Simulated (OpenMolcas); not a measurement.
# N12/aug-pcseg-1 (Cholesky decomposition) run of C3H6 (SMILES C=CC)

What is the vertical ionisation energy of C3H6 at N12/aug-pcseg-1 (Cholesky decomposition)? 

The results are computed with OpenMolcas 26.06.

**Measured values to compare with.**

NIST CCCBDB quotes, for the gas: dipole moment 0.36 D.

The results are compared with them further down.

### Step 1. The system as given

The species is C3H6 (9 atoms), meant as a singlet with charge 0. As SMILES, `C=CC`. The coordinates come from a PBE0-D4/def2-TZVP relaxation.

Bond lengths: C1–C2 1.325 Å, C2–C3 1.490 Å, C1–H4 1.086 Å, C1–H5 1.084 Å, C2–H6 1.088 Å, C3–H7 1.095 Å, C3–H8 1.095 Å, C3–H9 1.092 Å. Some angles: C1–C2–C3 125.1°, C1–C2–H6 118.7°, C3–C2–H6 116.2°, C2–C1–H4 121.4°, C2–C1–H5 121.6°, C2–C3–H7 111.0°, C2–C3–H8 111.0°, C2–C3–H9 111.5°, H4–C1–H5 117.0°, H7–C3–H8 106.6°.

### Step 2. The energy at N12/aug-pcseg-1 (Cholesky decomposition)

input.xyz reads:

```xyz
9

C     -1.129400     0.554100    -0.580200
C      0.157600     0.266300    -0.447400
C      0.744900    -0.543600     0.656400
H     -1.864800     0.202700     0.137400
H     -1.495500     1.149800    -1.408200
H      0.857000     0.641500    -1.192300
H      1.261600    -1.425300     0.264300
H      1.490400     0.033400     1.212800
H     -0.021900    -0.879100     1.357300
```

job.input reads:

```
* C3H6 Kohn-Sham DFT
>>> EXPORT MOLCAS_PRINT=2

&GATEWAY
  BasLib = $CurrDir
  Coord = input.xyz
  Basis = aug-pcseg-1
  Group = NoSym

&SEWARD
  High

&SCF
  KSDFT = 2
  1.0 GGA_X_N12
  1.0 GGA_C_N12
  PrOrbitals = 1 1
```

The basis set aug-pcseg-1 is read from a file made from the Basis Set Exchange's data (not shown).

Command:

```bash
$ export MOLCAS_MEM=1860
$ pymolcas job.input > job.log
```

Standard output:

```text
--- Start Module: gateway ---
[...]
--- Stop Module: gateway /rc=_RC_ALL_IS_WELL_ ---
--- Start Module: seward ---
[...]
      Basis functions          123
--- Stop Module: seward /rc=_RC_ALL_IS_WELL_ ---
[...]
--- Start Module: scf ---
[...]
       Convergence after  14 Iterations
[...]
::    Total KS-DFT energy                            -117.8623729536
[...]
      Total spin, S                                     0.0000000000
[...]
      Total electronic charge=   24.000000
      Total            charge=   -0.000000
[...]
      Dipole Moment (debye):
      Origin of the operator (angstrom)=   -0.0593    0.0724   -0.0970
                   X=  3.5754E-01               Y= -1.6774E-01               Z=  1.7197E-01           Total=  4.3075E-01
      Quadrupole Moment (debye*angstrom):
[...]
--- Stop Module: scf /rc=_RC_ALL_IS_WELL_ ---
[...]
```

It took 21 s on 1 thread of Arm Neoverse V1, shared host; peak memory 0.097 GiB.

### Step 3. The doublet cation at the same level

input.xyz is that of step 2.

job.input reads:

```
&GATEWAY
 BasLib
 $CurrDir
 Coord
 input.xyz
 Basis
 aug-pcseg-1
 Group
 NoSym

&SEWARD
 High

&SCF
 UHF
 Charge
 1
 Spin
 2
 KSDFT
 2
 1.0 GGA_X_N12
 1.0 GGA_C_N12
 PrOrbitals
 1 1
```

The basis set aug-pcseg-1 is read from a file made from the Basis Set Exchange's data (not shown).

Command:

```bash
$ export MOLCAS_MEM=1860
$ pymolcas job.input > job.log
```

Standard output:

```text
--- Start Module: gateway ---
[...]
--- Stop Module: gateway /rc=_RC_ALL_IS_WELL_ ---
--- Start Module: seward ---
[...]
      Basis functions          123
--- Stop Module: seward /rc=_RC_ALL_IS_WELL_ ---
[...]
--- Start Module: scf ---
[...]
       Convergence after  17 Iterations
[...]
::    Total KS-DFT energy                            -117.5118124194
[...]
      Total spin, S                                     0.5010580138
[...]
      Total electronic charge=   23.000000
      Total            charge=    1.000000
[...]
      Dipole Moment (debye):
      Origin of the operator (angstrom)=   -0.0593    0.0724   -0.0970
                   X= -4.2958E-01               Y=  3.9546E-01               Z= -5.0458E-01           Total=  7.7171E-01
      Center of Charge (angstrom)
[...]
--- Stop Module: scf /rc=_RC_ALL_IS_WELL_ ---
[...]
```

Run time: 33 s. Hardware: 1 thread of Arm Neoverse V1, shared host; peak memory 0.099 GiB.

### Step 4. Outcome

At N12/aug-pcseg-1 (Cholesky decomposition):

```
                                          quantity          value
                        singlet C3H6: total energy  -117.86237 Eh
                       singlet C3H6: dipole moment         0.43 D
                         singlet C3H6: HOMO energy       -6.06 eV
                         singlet C3H6: LUMO energy       -0.88 eV
                       singlet C3H6: HOMO–LUMO gap        5.18 eV
                      doublet cation: total energy  -117.51181 Eh
doublet cation: HOMO energy (highest over α and β)      -14.40 eV
 doublet cation: LUMO energy (lowest over α and β)      -12.92 eV
                              doublet cation: ⟨S²⟩          0.752
vertical ionisation energy (to the doublet cation)       9.539 eV
```

In words: This program's gradients are faulty for this kind of reference, so any forces in the log (doublet cation) can't be trusted; the energy can. Removing an electron at fixed nuclei costs 9.54 eV (220 kcal/mol). −ε(HOMO) before ionisation, 6.06 eV, is 3.47 eV below this ionisation energy. At N12/aug-pcseg-1: The measured dipole moment is 0.36 D (NIST CCCBDB); the computed value is 0.07 D (20 %) too high.
